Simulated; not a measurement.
# CH2N (sextet): one geometry, many settings

What do other methods and options give for CH2N (sextet) at this geometry, and how long do they take?

Program: an electronic-structure code, Gaussian basis. Level of theory: the settings change from run to run. These are calculated values, not measurements.

15 further runs of the same task are left out: 6 that didn't finish, 9 set aside as unsound or not needed.

**1. The system**

The geometry is a PBE0/def2-TZVP stationary point (not a proven minimum) of the parent state, kept for this charge and spin.

4 atoms, charge 0, spin multiplicity 6.

Atoms are counted from 1 here; the program's logs count them from 0.

Bond lengths: N1–C2 1.434 Å, N1–H3 1.028 Å, C2–H4 1.090 Å. Angles: C2–N1–H3 110.2°, N1–C2–H4 121.0°.

**2. BCCD(T) on UHF/def2-SVP**

in.yaml

```yaml
crystal:
  periodic: [false, false, false]
  atoms:
    - {symbol: N, position_ang: [-0.030066, -0.130755, 0.661245]}
    - {symbol: C, position_ang: [0.116167, 0.102607, -0.745850]}
    - {symbol: H, position_ang: [-0.282647, 0.742725, 1.141042]}
    - {symbol: H, position_ang: [-0.683794, -0.148384, -1.442336]}
basis:
  gaussian: {orbitals: def2-SVP}
magnetization: {spin_polarized: true, initial_magnetization: 5}
correlation: {method: bccd_t, electrons: outside_noble_gas}
output: {forces: true}
```

Started as:

```sh
> dft run in.yaml --threads 1 --pin off --events-out ev --progress --plain --max-ram 2393MiB
```

The program printed (excerpt; [...] marks lines left out):

```text
Functional definition: HF
  name "HF"
  cite "Fock, Z. Phys. 61, 126 (1930) doi:10.1007/BF01340294"
  parent pbe
[...]
398 factors; integrals over basis functions are off by at most 1.0e-3 eV
[...]
mean field -2529.33400531 eV, -92.9513102511 hartree, gradient 5.1e-6 eV, S^2 8.762074; 1 other end points of the search recorded, 0 dependent functions left out
determinant -2529.33400531 eV, -92.9513102511 hartree, with singles and doubles -2535.00451240 eV, -93.1596975429 hartree
determinant -2526.91766828 eV, -92.8625115028 hartree, with singles and doubles -2532.65205924 eV, -93.0732464840 hartree
2 core orbitals not correlated: weight in the atoms' cores, before any rotation towards them, 1.000 or more for the frozen orbitals, at most 0.000 for the correlated occupied ones
reference -2529.33400531 eV, -92.9513102511 hartree; 8, 3 occupied and 28, 33 virtual orbitals, 398 factors
second order -4.81053567 eV of doubles, -0.00000000 eV of singles
cycle   1  -5.66720530 eV  change    3.3e-3 eV  update   3.3e-3
[...]
cycle  12  -5.66626504 eV  change   -1.0e-7 eV  update   1.2e-6
perturbative correction -0.12111157 eV, -0.0044507680 hartree
[...]
Total energy: -2535.12138192 eV, -93.1639924186 hartree
Atom 0 at    -0.030066    -0.130755     0.661245 Å, force     1.703282    -4.691756    -1.437262 eV/Å
Atom 1 at     0.116167     0.102607    -0.745850 Å, force     0.707514    -1.227693    -3.652372 eV/Å
Atom 2 at    -0.282647     0.742725     1.141042 Å, force    -2.247165     5.619831     5.314317 eV/Å
Atom 3 at    -0.683794    -0.148384    -1.442336 Å, force    -0.163631     0.299619    -0.224684 eV/Å
Dipole moment:     0.100523    -0.698399    -0.578740 e Å
```

It took 3.3 s on 1 thread of Arm Neoverse V1, shared host.

From the report: ⟨S²⟩ of the determinant 8.762 (pure sextet: 8.75); correlation -5.7874 eV; largest double amplitude 0.02.

**3. NEVPT4(SD)(7,8)/STO-3G**

in.yaml

```yaml
crystal:
  periodic: [false, false, false]
  atoms:
    - {symbol: N, position_ang: [-0.030066, -0.130755, 0.661245]}
    - {symbol: C, position_ang: [0.116167, 0.102607, -0.745850]}
    - {symbol: H, position_ang: [-0.282647, 0.742725, 1.141042]}
    - {symbol: H, position_ang: [-0.683794, -0.148384, -1.442336]}
basis:
  gaussian: {orbitals: STO-3G}
magnetization: {spin_polarized: false, initial_magnetization: 5}
correlation: {method: fic_nevpt4_sd, electrons: outside_noble_gas, active_space: {window: {electrons: 7, orbitals: 8}}}
scf: {lower_state_search: off}
```

Launched as before.

The program printed (excerpt; [...] marks lines left out):

```text
Functional definition: HF
  name "HF"
  cite "Fock, Z. Phys. 61, 126 (1930) doi:10.1007/BF01340294"
  parent pbe
[...]
159 factors; integrals over basis functions are off by at most 4.0e-5 eV
[...]
mean field -2494.34525405 eV, -91.6654973583 hartree, gradient 6.8e-6 eV, S^2 8.750000; 0 other end points of the search recorded, 0 dependent functions left out
reference -2494.34525405 eV, -91.6654973583 hartree; 10, 5 occupied and 2, 7 virtual orbitals, 159 factors
state -2495.07573925 eV, -91.6923421943 hartree
state -2495.07573925 eV, -91.6923421943 hartree; corrected -2495.95225718 eV, -91.7245536340 hartree
Total energy: -2495.95225718 eV, -91.7245536340 hartree
Checks for a lower state left out: stability, starts, cluster_reference, orbital_swaps, neighbouring_geometries, increment
```

It took 0.75 s on 1 thread of Arm Neoverse V1, shared host.

From the report: 224 determinants; active occupations 1.95, 1.02, 1.00, 1.00, 1.00, 0.98, 0.05, 0.00.

**4. NEVPT2(5,8)/cc-pVDZ**

in.yaml: that of step 3 with these lines changed.

```diff
@@ -8,5 +8,5 @@
 basis:
-  gaussian: {orbitals: STO-3G}
+  gaussian: {orbitals: cc-pVDZ}
 magnetization: {spin_polarized: false, initial_magnetization: 5}
-correlation: {method: fic_nevpt4_sd, electrons: outside_noble_gas, active_space: {window: {electrons: 7, orbitals: 8}}}
+correlation: {method: sc_nevpt2, electrons: all, active_space: {window: {electrons: 5, orbitals: 8}}}
 scf: {lower_state_search: off}
```

The command is unchanged.

The program printed (excerpt; [...] marks lines left out):

```text
Functional definition: HF
  name "HF"
  cite "Fock, Z. Phys. 61, 126 (1930) doi:10.1007/BF01340294"
  parent pbe
[...]
359 factors; integrals over basis functions are off by at most 1.0e-3 eV
[...]
a density is far from that of the atoms, so the factors are made again for it
375 factors; integrals over basis functions are off by at most 9.3e-4 eV
[...]
mean field -2531.37138469 eV, -93.0261825622 hartree, gradient 1.4e-6 eV, S^2 8.750000; 1 other end points of the search recorded, 0 dependent functions left out
reference -2531.37138469 eV, -93.0261825622 hartree; 10, 5 occupied and 28, 33 virtual orbitals, 375 factors
state -2531.53805419 eV, -93.0323075533 hartree
state -2531.53805419 eV, -93.0323075533 hartree; corrected -2536.40460321 eV, -93.2111499313 hartree
Total energy: -2536.40460321 eV, -93.2111499313 hartree
Checks for a lower state left out: stability, starts, cluster_reference, orbital_swaps, neighbouring_geometries, increment
```

Wall time 0.54 s (1 thread of Arm Neoverse V1, shared host).

From the report: 56 determinants; active occupations 1.00, 1.00, 1.00, 1.00, 1.00, 0.00, 0.00, 0.00.

**5. CCSDT on UHF/cc-pVDZ**

in.yaml

```yaml
crystal:
  periodic: [false, false, false]
  atoms:
    - {symbol: N, position_ang: [-0.030066, -0.130755, 0.661245]}
    - {symbol: C, position_ang: [0.116167, 0.102607, -0.745850]}
    - {symbol: H, position_ang: [-0.282647, 0.742725, 1.141042]}
    - {symbol: H, position_ang: [-0.683794, -0.148384, -1.442336]}
basis:
  gaussian: {orbitals: cc-pVDZ, point_charges: [{charge: 0.50, position_ang: [4.168, 0.716, 0.250]}]}
magnetization: {spin_polarized: true, initial_magnetization: 5}
correlation: {method: ccsdt, electrons: outside_noble_gas}
```

Launched as before.

The program printed (excerpt; [...] marks lines left out):

```text
Functional definition: HF
  name "HF"
  cite "Fock, Z. Phys. 61, 126 (1930) doi:10.1007/BF01340294"
  parent pbe
[...]
707 factors; integrals over basis functions are off by at most 1.4e-7 eV
[...]
mean field -2531.51811622 eV, -93.0315748463 hartree, gradient 5.1e-6 eV, S^2 8.761713; 1 other end points of the search recorded, 0 dependent functions left out
determinant -2531.51811622 eV, -93.0315748463 hartree, with singles and doubles -2537.24693229 eV, -93.2421049539 hartree
determinant -2529.17177463 eV, -92.9453483835 hartree, with singles and doubles -2535.00511132 eV, -93.1597195528 hartree
2 core orbitals not correlated: weight in the atoms' cores, before any rotation towards them, 1.000 or more for the frozen orbitals, at most 0.000 for the correlated occupied ones
reference -2531.51811622 eV, -93.0315748463 hartree; 8, 3 occupied and 28, 33 virtual orbitals, 707 factors
second order -4.83650931 eV of doubles, -0.00000000 eV of singles
cycle   1  -5.47579389 eV  change   -6.4e-1 eV  update   5.8e-2
[...]
cycle  19  -5.86887163 eV  change   -2.5e-7 eV  update   1.2e-6
Total energy: -2537.38698784 eV, -93.2472519005 hartree
```

It took 18 s on 1 thread of Arm Neoverse V1, shared host.

From the report: ⟨S²⟩ of the determinant 8.762 (pure sextet: 8.75); correlation -5.8689 eV; T1 0.019; largest double amplitude 0.03.

**6. CISD/cc-pVDZ**

in.yaml

```yaml
crystal:
  periodic: [false, false, false]
  atoms:
    - {symbol: N, position_ang: [-0.030066, -0.130755, 0.661245]}
    - {symbol: C, position_ang: [0.116167, 0.102607, -0.745850]}
    - {symbol: H, position_ang: [-0.282647, 0.742725, 1.141042]}
    - {symbol: H, position_ang: [-0.683794, -0.148384, -1.442336]}
basis:
  gaussian: {orbitals: cc-pVDZ}
magnetization: {spin_polarized: false, initial_magnetization: 5}
hamiltonian: {pseudopotentials: {relativity: none}}
correlation: {active_space: {ras: {orbitals: [3, 5, 28], electrons: 11, max_holes: 2, max_particles: 2}, fixed_orbitals: true}}
output: {forces: true}
```

Same command.

The program printed (excerpt; [...] marks lines left out):

```text
Functional definition: HF
  name "HF"
  cite "Fock, Z. Phys. 61, 126 (1930) doi:10.1007/BF01340294"
  parent pbe
[...]
359 factors; integrals over basis functions are off by at most 1.0e-3 eV
[...]
a density is far from that of the atoms, so the factors are made again for it
375 factors; integrals over basis functions are off by at most 9.3e-4 eV
[...]
mean field -2531.37138469 eV, -93.0261825622 hartree, gradient 1.4e-6 eV, S^2 8.750000; 1 other end points of the search recorded, 0 dependent functions left out
reference -2531.37138469 eV, -93.0261825622 hartree; 10, 5 occupied and 28, 33 virtual orbitals, 375 factors
state -2537.02521309 eV, -93.2339569236 hartree
[...]
Total energy: -2537.02521309 eV, -93.2339569236 hartree
Atom 0 at    -0.030066    -0.130755     0.661245 Å, force     1.712503    -4.775475    -1.290599 eV/Å
Atom 1 at     0.116167     0.102607    -0.745850 Å, force     0.757828    -1.237830    -3.910129 eV/Å
Atom 2 at    -0.282647     0.742725     1.141042 Å, force    -2.298429     5.694486     5.394897 eV/Å
Atom 3 at    -0.683794    -0.148384    -1.442336 Å, force    -0.171902     0.318820    -0.194168 eV/Å
Dipole moment:     0.092451    -0.652499    -0.599108 e Å
```

Wall time 12 s (1 thread of Arm Neoverse V1, shared host).

From the report: 352,818 determinants.

**7. All runs side by side**

```csv
level,correlated,functions,energy (eV),time
BCCD(T) on UHF/def2-SVP,outside noble gas,38,-2535.1214,3.3 s
"NEVPT4(SD)(7,8)/STO-3G",outside noble gas,12,-2495.9523,0.75 s
"NEVPT2(5,8)/cc-pVDZ",all,38,-2536.4046,0.54 s
CCSDT on UHF/cc-pVDZ (beside a point charge),outside noble gas,38,-2537.3870,18 s
CISD/cc-pVDZ,valence,38,-2537.0252,12 s
```

**8. Outcome**

```
quantity                                               value
    runs                                                   5
quickest                         NEVPT2(5,8)/cc-pVDZ, 0.54 s
 slowest  CCSDT on UHF/cc-pVDZ (beside a point charge), 18 s
```

Total energies in different bases, with other cores or another treatment of relativity can't be set against each other. CCSDT on UHF/cc-pVDZ (beside a point charge) took 33 times as long as NEVPT2(5,8)/cc-pVDZ; the jobs differ in more than the method.
